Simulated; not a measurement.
# One shape, several levels: OCS (carbonyl sulfide)

Wanted: a comparison of 6 runs (BHLYP/STO-3G, HSE06/STO-3G, SVWN5/STO-3G, UPBE/STO-3G, r2SCAN0/STO-3G, CCSD(T)/STO-3G) of OCS (carbonyl sulfide). 

Program for the calculation: unnamed code.

50 further runs of the same task are left out: 2 that didn't finish, 48 set aside as unsound or not needed.

**Experimental background.**

Microwave absorption spectroscopy gives ground-state bond lengths of $116 \pm 2$ pm for O–C and $156 \pm 3$ pm for C–S, quoted from earlier work [4]. These margins are unusually wide for microwave work on so small a molecule.

Laser-induced electron diffraction images the molecule within femtoseconds of ionization. For a cold beam of nearly pure ground-state OCS, a fit of scattering theory to the data gives $115 \pm 3$ pm for O–C and $155 \pm 4$ pm for C–S [4]. Both agree with the microwave values within the uncertainties. Freeing the O–S distance in the fit gives 270 pm, which the source takes as a linear molecule without sign of stretching [4].

Infrared spectroscopy of ices gives band positions for OCS in condensed surroundings. The C–O stretch lies at $2049\ \mathrm{cm^{-1}}$ in solid OCS on compact amorphous solid water at 10 K [2], and near $2040\ \mathrm{cm^{-1}}$ for OCS formed in irradiated CO:H$_2$S ice at 6 and 25 K [3]. In irradiated $^{13}$C$^{18}$O:CS$_2$ ice at 7 K, $^{18}$O$^{13}$CS is clearly identified at $1955\ \mathrm{cm^{-1}}$, whereas the $^{18}$OCS feature at $2009\ \mathrm{cm^{-1}}$ overlaps with C$_3$S$_2$ bands [3]. A band at $860\ \mathrm{cm^{-1}}$, seen when OCS and H atoms are codeposited on the water ice at 10 K, is assigned to the C–S stretch [2]. A harmonic calculation on the free molecule should place the C–O stretch higher, because anharmonicity lowers the fundamental by roughly $30\ \mathrm{cm^{-1}}$ and the ice lowers it further.

Infrared measurements in liquid argon give complexation enthalpies, from which energies for the isolated tetrel-bonded complexes are derived with large computed solvation, thermal and zero-point corrections: $-14.1 \pm 0.9$ kJ/mol with trimethylamine and $-13.6 \pm 1.2$ kJ/mol with dimethyl ether [1]. The difference lies within the uncertainties.

The experimental dipole moment, quoted from earlier work, is 0.715 D, described as pointing from O to S [1].

Sources

[1] "A Combined Experimental/Quantum-Chemical Study of Tetrel, Pnictogen, and Chalcogen Bonds of Linear Triatomic Molecules" (2021, doi:10.3390/molecules26226767)
[2] "Successive H-atom addition to solid OCS on compact amorphous solid water" (2021, arXiv:2109.02296)
[3] "Ice origins of OCS and chemistry of CS2-bearing ice mantles" (2024, arXiv:2410.07736)
[4] "Atomic-resolution imaging of carbonyl sulfide by laser-induced electron diffraction" (2019, arXiv:1905.03541)

This is context; the session makes no direct comparison.

**1. The structure to begin with**

The species is OCS (3 atoms), meant as a singlet with charge 0. As SMILES, `O=C=S`. The C2–O1 distance was set to 2.881 Å, away from the relaxed value. At this shape a bond of the SMILES string is far longer than usual.

Bond lengths: C2–S3 1.558 Å.

**2. The energy at BHLYP/STO-3G (run 1)**

The input, job.yaml:

```yaml
crystal:
  periodic: [false, false, false]
  atoms:
    - {symbol: O, position_ang: [2.159864, 1.603324, 1.363754]}
    - {symbol: C, position_ang: [0.096740, 0.071800, 0.061080]}
    - {symbol: S, position_ang: [-1.018720, -0.756210, -0.643230]}
basis:
  gaussian:
    orbitals: STO-3G
hamiltonian:
  xc: {name: BHLYP}
accuracy: high
```

Launch:

```
$ dft run job.yaml --threads 1 --pin off --max-ram 3480MiB --events-out events.jsonl --progress --plain --runs-dir runs
```

Standard output:

```text
Warning: RAYON_NUM_THREADS=1 ignored (pool sized by the plan → 1); use --threads N
Functional definition: BHLYP
  name "BHLYP"
  parameter a = 0.5
  exchange = (1 - a)*b88_x + a*exact_x
  correlation = lyp_c
304 factors; integrals over basis functions are off by at most 1.9e-8 eV
mean field evaluation 1: about -13730.2625 eV, gradient 5.5e1 eV
mean field evaluation 2: about -13537.5764 eV, gradient 4.3e1 eV
mean field evaluation 4: about -13694.5094 eV, gradient 3.5e1 eV
mean field evaluation 8: about -13747.5238 eV, gradient 1.2e-2 eV
mean field evaluation 16: about -13747.3959 eV, gradient 5.6e-1 eV
mean field -13747.51160014 eV, -505.2117329071 hartree, gradient 5.9e-8 eV, S^2 0.000000; 4 other end points of the search recorded, 0 dependent functions left out
reference -13747.51161553 eV, -505.2117334728 hartree; 15, 15 occupied and 4, 4 virtual orbitals, 304 factors
Total energy: -13747.51161553 eV, -505.2117334728 hartree
```

It took 0.6 s on 1 thread of Intel Xeon 6975P-C (Granite Rapids), shared host.

**3. The energy at HSE06/STO-3G (run 2)**

The input, molecule.yaml:

```yaml
crystal:
  periodic: [false, false, false]
  atoms:
    - {symbol: O, position_ang: [2.159864, 1.603324, 1.363754]}
    - {symbol: C, position_ang: [0.096740, 0.071800, 0.061080]}
    - {symbol: S, position_ang: [-1.018720, -0.756210, -0.643230]}
basis:
  gaussian: {orbitals: STO-3G}
hamiltonian: {xc: hse06}
accuracy: high
```

Launch:

```
$ dft run molecule.yaml --threads 1 --pin off --max-ram 3480MiB --events-out events.jsonl --progress --plain --runs-dir runs
```

Standard output:

```text
Warning: RAYON_NUM_THREADS=1 ignored (pool sized by the plan → 1); use --threads N
Functional definition: HSE06
  name "HSE06"
  parameter a = 0.25
  parameter omega = 0.11/bohr
  exchange = pbe_x - a*pbe_x_sr(omega) + a*exact_x_sr(omega)
  correlation = pbe_c
304 factors; integrals over basis functions are off by at most 1.9e-8 eV
54 factors; integrals over basis functions are off by at most 8.8e-10 eV
mean field evaluation 1: about -13737.5392 eV, gradient 2.5e1 eV
mean field evaluation 2: about -13532.9527 eV, gradient 3.4e1 eV
mean field evaluation 4: about -13688.3377 eV, gradient 3.8e1 eV
mean field evaluation 8: about -13741.3492 eV, gradient 3.5e-1 eV
mean field evaluation 16: about -13741.3313 eV, gradient 2.5e-7 eV
mean field -13741.33125038 eV, -504.9846092425 hartree, gradient 1.6e-8 eV, S^2 0.000000; 4 other end points of the search recorded, 0 dependent functions left out
reference -13741.33125158 eV, -504.9846092868 hartree; 15, 15 occupied and 4, 4 virtual orbitals, 304 factors
Total energy: -13741.33125158 eV, -504.9846092868 hartree
```

It took 0.72 s on 1 thread of Intel Xeon 6975P-C (Granite Rapids), shared host.

Runs 3 to 5 aren't shown in full; the table further down has their settings and results.

**4. The energy at CCSD(T)/STO-3G (run 6)**

The input, input.yaml:

```yaml
crystal:
  periodic: [false, false, false]
  atoms:
    - {symbol: O, position_ang: [2.159864, 1.603324, 1.363754]}
    - {symbol: C, position_ang: [0.096740, 0.071800, 0.061080]}
    - {symbol: S, position_ang: [-1.018720, -0.756210, -0.643230]}
basis:
  gaussian:
    orbitals: STO-3G
correlation:
  method: ccsd_t
  frozen_orbitals: {C: 1, O: 1, S: 5}
magnetization:
  spin_polarized: false
scf:
  omitted_lower_state_checks: [cluster_reference, increment]
accuracy: high
```

Launch:

```
$ dft run input.yaml --threads 1 --pin off --max-ram 3480MiB --events-out events.jsonl --progress --plain --runs-dir runs
```

Standard output:

```text
Warning: RAYON_NUM_THREADS=1 ignored (pool sized by the plan → 1); use --threads N
[... 15 lines left out ...]
7 core orbitals not correlated: weight in the atoms' cores, before any rotation towards them, 1.000 or more for the frozen orbitals, at most 0.000 for the correlated occupied ones
[... 55 lines left out ...]
Total energy: -13723.13318890 eV, -504.3158428185 hartree
Checks for a lower state left out: cluster_reference, increment
```

It took 0.24 s on 1 thread of Intel Xeon 6975P-C (Granite Rapids), shared host.

**5. The series**

| run | level | frozen core orbitals | energy (Eh) | wall time |
| --- | --- | --- | --- | --- |
| 1 | BHLYP/STO-3G | – | -505.211733 | 0.6 s |
| 2 | HSE06/STO-3G | – | -504.984609 | 0.72 s |
| 3 | SVWN5/STO-3G | – | -502.901846 | 0.44 s |
| 4 | UPBE/STO-3G | – | -505.010492 | 18 s |
| 5 | r2SCAN0/STO-3G | – | -505.174892 | 1.4 s |
| 6 | CCSD(T)/STO-3G | 7 | -504.315843 | 0.24 s |

**6. Outcome**

```
                                          quantity          value
                               run 6: total energy  -504.31584 Eh
run 6: correlation energy (7 core orbitals frozen)     -180.5 mEh
                             run 6: (T) correction      -8.96 mEh
                              run 6: T1 diagnostic          0.026
```

**Reading.** Totals of different functionals can't be ranked against each other. In run 6 the log says that unrestricted orbitals would lower the reference, so the values rest on an unstable closed-shell determinant (other closed-shell runs at this shape may share the fault). In runs 1, 2, 3, 4, 5, 6 the basis is minimal, so the values are rough. In runs 1, 2, 3, 5, 6 a closed-shell determinant meets a far-stretched bond, which it describes badly. Spin contamination of the reference: run 4 ⟨S²⟩ = 1.00. Where it is this large, the reference is a mixture of spin states, and values that rest on it are in doubt. All runs together took 21 s, the longest 18 s.
